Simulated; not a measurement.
**Si₂H₄ (triplet): one geometry, many settings at a displaced geometry (v1)**

Aim: run Si₂H₄ (triplet) at one geometry under a spread of methods and options, and see what each costs and gives.

The runs use an electronic-structure code, Gaussian basis; the settings change from run to run.

26 further runs of the same task are left out: 10 that didn't finish, 16 set aside as unsound or not needed.

### Step 1. What is computed

The geometry is a PBE0/def2-TZVP stationary point (not a proven minimum) with its atoms shifted at random (size 0.040 Å).

6 atoms, charge 0, spin multiplicity 3.

Atoms are counted from 1 here; the program's logs count them from 0.

Bond lengths: Si1–Si2 2.327 Å, Si1–H3 1.490 Å, Si1–H4 1.460 Å, Si1–H5 1.548 Å, Si2–H6 1.509 Å. Angles: Si2–Si1–H3 109.0°, Si2–Si1–H4 106.7°, Si2–Si1–H5 107.5°, H3–Si1–H4 110.4°, H3–Si1–H5 115.1°, H4–Si1–H5 107.8°, Si1–Si2–H6 123.7°.

### Step 2. MP2 on ROHF/def2-SVP

The input, in.yaml:

```yaml
crystal:
  periodic: [false, false, false]
  atoms:
    - {symbol: Si, position_ang: [0.002747, -0.034812, 1.115340]}
    - {symbol: Si, position_ang: [0.001914, 0.079059, -1.209046]}
    - {symbol: H, position_ang: [1.258943, -0.696725, 1.568507]}
    - {symbol: H, position_ang: [-0.052899, 1.340397, 1.601931]}
    - {symbol: H, position_ang: [-1.304349, -0.743360, 1.546820]}
    - {symbol: H, position_ang: [-0.031573, -1.133215, -2.106224]}
basis:
  gaussian: {orbitals: def2-SVP}
magnetization: {spin_polarized: false, initial_magnetization: 2}
correlation: {method: mp2, electrons: outside_noble_gas}
```

The run is started by

```sh
dft run in.yaml --threads 1 --pin off --events-out ev --progress --plain --max-ram 2393MiB
```

The log of the run:

```text
Functional definition: HF
  name "HF"
  cite "Fock, Z. Phys. 61, 126 (1930) doi:10.1007/BF01340294"
  parent pbe
  exchange = exact_x
  correlation = 0
541 factors; integrals over basis functions are off by at most 1.2e-3 eV
mean field evaluation 1: about -15779.4856 eV, gradient 1.1e1 eV
mean field evaluation 2: about -15779.4860 eV, gradient 1.1e1 eV
mean field evaluation 4: about -15780.6687 eV, gradient 7.6e-1 eV
mean field evaluation 8: about -15780.6800 eV, gradient 1.8e-3 eV
mean field -15780.67995644 eV, -579.9292918700 hartree, gradient 1.6e-6 eV, S^2 2.000000; 0 other end points of the search recorded, 0 dependent functions left out
mean field evaluation 16: about -15780.7531 eV, gradient 1.9e-1 eV
10 core orbitals not correlated: weight in the atoms' cores, before any rotation towards them, 1.000 or more for the frozen orbitals, at most 0.000 for the correlated occupied ones
reference -15780.67995644 eV, -579.9292918700 hartree; 7, 5 occupied and 39, 41 virtual orbitals, 541 factors
second order -4.62460884 eV of doubles, -0.04201832 eV of singles
Total energy: -15785.34658360 eV, -580.1007872551 hartree
```

Wall time 0.57 s (1 thread of Arm Neoverse V1, shared host).

### Step 3. MP2 on ROHF/cc-pVDZ

Edit in.yaml of step 2 so:

```diff
@@ -10,4 +10,5 @@
 basis:
-  gaussian: {orbitals: def2-SVP}
+  gaussian: {orbitals: cc-pVDZ}
 magnetization: {spin_polarized: false, initial_magnetization: 2}
-correlation: {method: mp2, electrons: outside_noble_gas}
+correlation: {method: mp2, electrons: valence}
+scf: {lower_state_search: off}
```

Launched as before.

The log of the run, cut to the lines that bear on the results:

```text
Functional definition: HF
  name "HF"
  cite "Fock, Z. Phys. 61, 126 (1930) doi:10.1007/BF01340294"
  parent pbe
[...]
539 factors; integrals over basis functions are off by at most 1.2e-3 eV
[...]
mean field -15785.68034689 eV, -580.1130528298 hartree, gradient 6.8e-6 eV, S^2 2.000000; 0 other end points of the search recorded, 0 dependent functions left out
10 core orbitals not correlated: weight in the atoms' cores, before any rotation towards them, 1.000 or more for the frozen orbitals, at most 0.000 for the correlated occupied ones
reference -15785.68034689 eV, -580.1130528298 hartree; 7, 5 occupied and 39, 41 virtual orbitals, 539 factors
second order -4.67848781 eV of doubles, -0.04303292 eV of singles
Total energy: -15790.40186763 eV, -580.2865655164 hartree
Checks for a lower state left out: stability, starts, cluster_reference, orbital_swaps, neighbouring_geometries, increment
```

Run time: 0.36 s. Hardware: 1 thread of Arm Neoverse V1, shared host.

### Step 4. MP2 on UHF/def2-SVP

Edit in.yaml of step 3 so:

```diff
@@ -10,5 +10,4 @@
 basis:
-  gaussian: {orbitals: cc-pVDZ}
-magnetization: {spin_polarized: false, initial_magnetization: 2}
-correlation: {method: mp2, electrons: valence}
-scf: {lower_state_search: off}
+  gaussian: {orbitals: def2-SVP, fitting: {mean_field: def2-universal-jkfit}}
+magnetization: {spin_polarized: true, initial_magnetization: 2}
+correlation: {method: mp2, electrons: outside_noble_gas}
```

Same command.

The log of the run:

```text
Functional definition: HF
  name "HF"
  cite "Fock, Z. Phys. 61, 126 (1930) doi:10.1007/BF01340294"
  parent pbe
  exchange = exact_x
  correlation = 0
328 factors; integrals over basis functions are off by at most 3.8e-1 eV
mean field evaluation 1: about -15779.4939 eV, gradient 8.8e0 eV
mean field evaluation 2: about -15780.5350 eV, gradient 3.1e0 eV
mean field evaluation 4: about -15780.7475 eV, gradient 4.4e-1 eV
mean field -15780.75463632 eV, -579.9320363052 hartree, gradient 1.9e-6 eV, S^2 2.011641; 0 other end points of the search recorded, 0 dependent functions left out
10 core orbitals not correlated: weight in the atoms' cores, before any rotation towards them, 1.000 or more for the frozen orbitals, at most 0.000 for the correlated occupied ones
reference -15780.75463632 eV, -579.9320363052 hartree; 7, 5 occupied and 39, 41 virtual orbitals, 328 factors
second order -4.58447030 eV of doubles, -0.00000000 eV of singles
Total energy: -15785.33910662 eV, -580.1005124811 hartree
```

It took 0.27 s on 1 thread of Arm Neoverse V1, shared host.

From the report: ⟨S²⟩ of the determinant 2.012 (pure triplet: 2.00).

### Step 5. CCSDT(Q) on UHF/STO-3G

Edit in.yaml of step 4 so:

```diff
@@ -10,4 +10,4 @@
 basis:
-  gaussian: {orbitals: def2-SVP, fitting: {mean_field: def2-universal-jkfit}}
+  gaussian: {orbitals: STO-3G}
 magnetization: {spin_polarized: true, initial_magnetization: 2}
-correlation: {method: mp2, electrons: outside_noble_gas}
+correlation: {method: ccsdt_q, electrons: valence, diis_vectors: 1}
```

Same command.

The log of the run:

```text
Functional definition: HF
  name "HF"
  cite "Fock, Z. Phys. 61, 126 (1930) doi:10.1007/BF01340294"
  parent pbe
  exchange = exact_x
  correlation = 0
376 factors; integrals over basis functions are off by at most 2.7e-8 eV
mean field evaluation 1: about -15602.6647 eV, gradient 7.4e0 eV
mean field evaluation 2: about -15602.6689 eV, gradient 7.4e0 eV
mean field evaluation 4: about -15603.6001 eV, gradient 1.2e0 eV
mean field evaluation 8: about -15603.6552 eV, gradient 7.4e-3 eV
mean field evaluation 16: about -15603.6596 eV, gradient 5.5e-2 eV
mean field -15603.65517454 eV, -573.4237511271 hartree, gradient 9.3e-6 eV, S^2 2.004396; 1 other end points of the search recorded, 0 dependent functions left out
10 core orbitals not correlated: weight in the atoms' cores, before any rotation towards them, 1.000 or more for the frozen orbitals, at most 0.000 for the correlated occupied ones
reference -15603.65517454 eV, -573.4237511271 hartree; 7, 5 occupied and 5, 7 virtual orbitals, 376 factors
second order -1.66078133 eV of doubles, -0.00000000 eV of singles
cycle   1  -2.19845042 eV  change   -5.4e-1 eV  update   6.5e-2
cycle   2  -2.53227537 eV  change   -3.3e-1 eV  update   2.8e-2
cycle   3  -2.54727860 eV  change   -1.5e-2 eV  update   5.8e-3
cycle   4  -2.55513930 eV  change   -7.9e-3 eV  update   3.0e-3
cycle   5  -2.55351264 eV  change    1.6e-3 eV  update   9.0e-4
cycle   6  -2.55207318 eV  change    1.4e-3 eV  update   4.5e-4
cycle   7  -2.55150146 eV  change    5.7e-4 eV  update   2.1e-4
cycle   8  -2.55137648 eV  change    1.2e-4 eV  update   1.0e-4
cycle   9  -2.55132653 eV  change    5.0e-5 eV  update   5.6e-5
cycle  10  -2.55130282 eV  change    2.4e-5 eV  update   3.3e-5
cycle  11  -2.55128809 eV  change    1.5e-5 eV  update   2.0e-5
cycle  12  -2.55128207 eV  change    6.0e-6 eV  update   1.2e-5
cycle  13  -2.55127935 eV  change    2.7e-6 eV  update   7.5e-6
cycle  14  -2.55127858 eV  change    7.7e-7 eV  update   4.7e-6
cycle  15  -2.55127815 eV  change    4.4e-7 eV  update   3.0e-6
cycle  16  -2.55127818 eV  change   -3.6e-8 eV  update   2.0e-6
cycle  17  -2.55127824 eV  change   -6.1e-8 eV  update   1.2e-6
perturbative correction -0.00081142 eV, -0.0000298191 hartree
Total energy: -15606.20726420 eV, -573.5175386923 hartree
```

Run time: 0.69 s. Hardware: 1 thread of Arm Neoverse V1, shared host.

From the report: ⟨S²⟩ of the determinant 2.004 (pure triplet: 2.00); correlation -2.5521 eV; T1 0.005; largest double amplitude 0.06.

### Step 6. CCSD(T) on UHF/cc-pVDZ

Edit in.yaml of step 5 so:

```diff
@@ -10,4 +10,6 @@
 basis:
-  gaussian: {orbitals: STO-3G}
+  gaussian: {orbitals: cc-pVDZ}
 magnetization: {spin_polarized: true, initial_magnetization: 2}
-correlation: {method: ccsdt_q, electrons: valence, diis_vectors: 1}
+correlation: {method: ccsd_t, electrons: outside_noble_gas}
+scf: {omitted_lower_state_checks: [cluster_reference]}
+output: {forces: true}
```

Launched as before.

The log of the run, cut to the lines that bear on the results:

```text
Functional definition: HF
  name "HF"
  cite "Fock, Z. Phys. 61, 126 (1930) doi:10.1007/BF01340294"
  parent pbe
[...]
539 factors; integrals over basis functions are off by at most 1.2e-3 eV
[...]
mean field -15785.75643740 eV, -580.1158491044 hartree, gradient 3.6e-6 eV, S^2 2.012050; 0 other end points of the search recorded, 0 dependent functions left out
10 core orbitals not correlated: weight in the atoms' cores, before any rotation towards them, 1.000 or more for the frozen orbitals, at most 0.000 for the correlated occupied ones
reference -15785.75643740 eV, -580.1158491044 hartree; 7, 5 occupied and 39, 41 virtual orbitals, 539 factors
second order -4.64883293 eV of doubles, -0.00000000 eV of singles
cycle   1  -5.50361028 eV  change   -8.5e-1 eV  update   7.2e-2
[...]
cycle  12  -5.83431143 eV  change   -1.3e-6 eV  update   2.5e-6
perturbative correction -0.14764765 eV, -0.0054259512 hartree
[...]
Total energy: -15791.73839648 eV, -580.3356820460 hartree
Atom 0 at     0.002747    -0.034812     1.115340 Å, force    -0.825325    -0.763572    -0.067578 eV/Å
Atom 1 at     0.001914     0.079059    -1.209046 Å, force     0.013266     0.003520    -0.487488 eV/Å
Atom 2 at     1.258943    -0.696725     1.568507 Å, force    -0.111623    -0.118231     0.216817 eV/Å
Atom 3 at    -0.052899     1.340397     1.601931 Å, force     0.042752     0.554800     0.248914 eV/Å
Atom 4 at    -1.304349    -0.743360     1.546820 Å, force     0.877701     0.236297    -0.040729 eV/Å
Atom 5 at    -0.031573    -1.133215    -2.106224 Å, force     0.003229     0.087186     0.130063 eV/Å
Dipole moment:     0.020201    -0.005715     0.099879 e Å
Checks for a lower state left out: cluster_reference
```

Wall time 6 s (1 thread of Arm Neoverse V1, shared host).

From the report: ⟨S²⟩ of the determinant 2.012 (pure triplet: 2.00); correlation -5.9820 eV; T1 0.016; largest double amplitude 0.04.

### Step 7. NEVPT2(8,5)/6-31G

Edit in.yaml of step 6 so:

```diff
@@ -10,6 +10,7 @@
 basis:
-  gaussian: {orbitals: cc-pVDZ}
-magnetization: {spin_polarized: true, initial_magnetization: 2}
-correlation: {method: ccsd_t, electrons: outside_noble_gas}
-scf: {omitted_lower_state_checks: [cluster_reference]}
+  gaussian: {orbitals: 6-31G}
+magnetization: {spin_polarized: false, initial_magnetization: 2}
+correlation: {method: sc_nevpt2, electrons: outside_noble_gas, active_space: {window: {electrons: 8, orbitals: 5}, states: [{multiplicity: 3, weights: [1, 1, 1]}], root: 2}}
+accuracy: high
+scf: {lower_state_search: off}
 output: {forces: true}
```

Launched as before.

The log of the run, cut to the lines that bear on the results:

```text
Functional definition: HF
  name "HF"
  cite "Fock, Z. Phys. 61, 126 (1930) doi:10.1007/BF01340294"
  parent pbe
[...]
794 factors; integrals over basis functions are off by at most 3.0e-9 eV
[...]
mean field -15782.94153427 eV, -580.0124033222 hartree, gradient 2.3e-8 eV, S^2 2.000000; 0 other end points of the search recorded, 0 dependent functions left out
reference -15782.94153427 eV, -580.0124033222 hartree; 17, 15 occupied and 17, 19 virtual orbitals, 794 factors
state -15782.78870206 eV, -580.0067868423 hartree
state -15777.97208949 eV, -579.8297795953 hartree
state -15777.14637100 eV, -579.7994350004 hartree
state -15782.78870206 eV, -580.0067868423 hartree; corrected -15785.18133295 eV, -580.0947144059 hartree
state -15777.97208949 eV, -579.8297795953 hartree; corrected -15780.59276272 eV, -579.9260875600 hartree
state -15777.14637100 eV, -579.7994350004 hartree; corrected -15779.64051529 eV, -579.8910931125 hartree
WARN: 1 active orbitals are nearly empty or full. The corrections depend on them more than the energy does, and are more stable in an active space without them
[...]
Total energy: -15779.64051529 eV, -579.8910931125 hartree
Atom 0 at     0.002747    -0.034812     1.115340 Å, force    -0.910016    -2.147717     1.759399 eV/Å
Atom 1 at     0.001914     0.079059    -1.209046 Å, force     0.075263     2.649610    -1.970403 eV/Å
Atom 2 at     1.258943    -0.696725     1.568507 Å, force     0.066152    -0.253441     0.368654 eV/Å
Atom 3 at    -0.052899     1.340397     1.601931 Å, force     0.042240     1.077596    -0.331668 eV/Å
Atom 4 at    -1.304349    -0.743360     1.546820 Å, force     0.766592     0.110839     0.110986 eV/Å
Atom 5 at    -0.031573    -1.133215    -2.106224 Å, force    -0.040231    -1.436886     0.063032 eV/Å
Dipole moment:     0.011601    -0.184282     0.521968 e Å
Checks for a lower state left out: stability, starts, cluster_reference, orbital_swaps, neighbouring_geometries, increment
```

Wall time 1.9 s (1 thread of Arm Neoverse V1, shared host).

From the report: 25 determinants; active occupations (of the averaged states) 2.00, 2.00, 1.33, 1.33, 1.33. The report marks this result as in doubt.

### Step 8. CASSCF(4,5)/6-31G

Edit in.yaml of step 7 so:

```diff
@@ -12,5 +12,2 @@
 magnetization: {spin_polarized: false, initial_magnetization: 2}
-correlation: {method: sc_nevpt2, electrons: outside_noble_gas, active_space: {window: {electrons: 8, orbitals: 5}, states: [{multiplicity: 3, weights: [1, 1, 1]}], root: 2}}
-accuracy: high
-scf: {lower_state_search: off}
-output: {forces: true}
+correlation: {active_space: {window: {electrons: 4, orbitals: 5}}}
```

Launched as before.

The log of the run:

```text
Functional definition: HF
  name "HF"
  cite "Fock, Z. Phys. 61, 126 (1930) doi:10.1007/BF01340294"
  parent pbe
  exchange = exact_x
  correlation = 0
408 factors; integrals over basis functions are off by at most 2.0e-4 eV
mean field evaluation 1: about -15782.0089 eV, gradient 9.1e0 eV
mean field evaluation 2: about -15782.0131 eV, gradient 9.1e0 eV
mean field evaluation 4: about -15782.9355 eV, gradient 5.4e-1 eV
mean field evaluation 8: about -15782.9413 eV, gradient 5.5e-4 eV
mean field -15782.94131128 eV, -580.0123951278 hartree, gradient 2.4e-6 eV, S^2 2.000000; 0 other end points of the search recorded, 0 dependent functions left out
reference -15782.94131128 eV, -580.0123951278 hartree; 17, 15 occupied and 17, 19 virtual orbitals, 408 factors
state -15783.46824092 eV, -580.0317594348 hartree
Total energy: -15783.46824092 eV, -580.0317594348 hartree
```

Run time: 2.1 s. Hardware: 1 thread of Arm Neoverse V1, shared host.

From the report: 100 determinants; active occupations 1.97, 1.00, 1.00, 0.03, 0.00.

### Step 9. CASSCF(2,8)/6-31G*

Edit in.yaml of step 8 so:

```diff
@@ -10,4 +10,5 @@
 basis:
-  gaussian: {orbitals: 6-31G}
+  gaussian: {orbitals: "6-31G*"}
 magnetization: {spin_polarized: false, initial_magnetization: 2}
-correlation: {active_space: {window: {electrons: 4, orbitals: 5}}}
+correlation: {active_space: {window: {electrons: 2, orbitals: 8}}}
+scf: {lower_state_search: light}
```

The command is unchanged.

The log of the run:

```text
Functional definition: HF
  name "HF"
  cite "Fock, Z. Phys. 61, 126 (1930) doi:10.1007/BF01340294"
  parent pbe
  exchange = exact_x
  correlation = 0
458 factors; integrals over basis functions are off by at most 1.0e-3 eV
mean field evaluation 1: about -15783.5111 eV, gradient 1.1e1 eV
mean field evaluation 2: about -15783.5433 eV, gradient 1.1e1 eV
mean field evaluation 4: about -15784.7209 eV, gradient 7.1e-1 eV
mean field evaluation 8: about -15784.7302 eV, gradient 2.4e-1 eV
mean field -15784.73123887 eV, -580.0781737535 hartree, gradient 4.6e-6 eV, S^2 2.000000; 0 other end points of the search recorded, 0 dependent functions left out
reference -15784.73123887 eV, -580.0781737535 hartree; 17, 15 occupied and 29, 31 virtual orbitals, 458 factors
state -15784.85328582 eV, -580.0826588962 hartree
Total energy: -15784.85328582 eV, -580.0826588962 hartree
```

It took 2.9 s on 1 thread of Arm Neoverse V1, shared host.

From the report: 64 determinants; active occupations 1.00, 1.00, 0.00, 0.00, 0.00, 0.00, 0.00, 0.00.

### Step 10. CCSD on ROHF/def2-mTZVP

Edit in.yaml of step 9 so:

```diff
@@ -10,5 +10,5 @@
 basis:
-  gaussian: {orbitals: "6-31G*"}
+  gaussian: {orbitals: def2-mTZVP, point_charges: [{charge: 1.00, position_ang: [6.055, 0.613, -0.102]}]}
 magnetization: {spin_polarized: false, initial_magnetization: 2}
-correlation: {active_space: {window: {electrons: 2, orbitals: 8}}}
-scf: {lower_state_search: light}
+correlation: {method: ccsd, electrons: outside_noble_gas, diis_vectors: 1}
+accuracy: high
```

Same command.

The log of the run, cut to the lines that bear on the results:

```text
Functional definition: HF
  name "HF"
  cite "Fock, Z. Phys. 61, 126 (1930) doi:10.1007/BF01340294"
  parent pbe
[...]
1085 factors; integrals over basis functions are off by at most 3.9e-9 eV
[...]
mean field -15785.65012685 eV, -580.1119422639 hartree, gradient 3.1e-8 eV, S^2 2.000000; 0 other end points of the search recorded, 0 dependent functions left out
10 core orbitals not correlated: weight in the atoms' cores, before any rotation towards them, 1.000 or more for the frozen orbitals, at most 0.000 for the correlated occupied ones
reference -15785.65012685 eV, -580.1119422639 hartree; 7, 5 occupied and 39, 41 virtual orbitals, 1085 factors
second order -3.63571210 eV of doubles, -0.04006487 eV of singles
cycle   1  -4.34886128 eV  change   -6.7e-1 eV  update   7.2e-2
[...]
cycle  31  -4.67526117 eV  change  -4.0e-10 eV  update  9.4e-10
Total energy: -15790.32538802 eV, -580.2837549429 hartree
```

It took 4.5 s on 1 thread of Arm Neoverse V1, shared host.

From the report: correlation -4.6753 eV; T1 0.020; largest double amplitude 0.03.

### Step 11. All runs side by side

Where basis and cores are those of an earlier UCCSDT(Q)/cc-pVDZ run (-15791.7786 eV), and the state is the same kind, the miss against it is given. † marks a result that the program doubts.

```tsv
level	correlated	functions	energy (eV)	from UCCSDT(Q) (meV)	time
MP2 on ROHF/def2-SVP	outside noble gas	56	-15785.3466		0.57 s
MP2 on ROHF/cc-pVDZ	valence	56	-15790.4019	1376.8	0.36 s
MP2 on UHF/def2-SVP	outside noble gas	56	-15785.3391		0.27 s
CCSDT(Q) on UHF/STO-3G	valence	22	-15606.2073		0.69 s
CCSD(T) on UHF/cc-pVDZ	outside noble gas	56	-15791.7384	40.2	6 s
NEVPT2(8,5)/6-31G (excited root 2 of an average) †	outside noble gas	34	-15779.6405		1.9 s
CASSCF(4,5)/6-31G		34	-15783.4682		2.1 s
CASSCF(2,8)/6-31G*		46	-15784.8533		2.9 s
CCSD on ROHF/def2-mTZVP (beside a point charge)	outside noble gas	56	-15790.3254		4.5 s
```

### Step 12. What came out

```
quantity                        value
    runs                            9
quickest  MP2 on UHF/def2-SVP, 0.27 s
 slowest  CCSD(T) on UHF/cc-pVDZ, 6 s
```

What this shows: Total energies in different bases, with other cores or another treatment of relativity can't be set against each other. CCSD(T) on UHF/cc-pVDZ took 22 times as long as MP2 on UHF/def2-SVP; the jobs differ in more than the method. Among the correlated runs with a miss given, it spans +40 to +1377 meV.
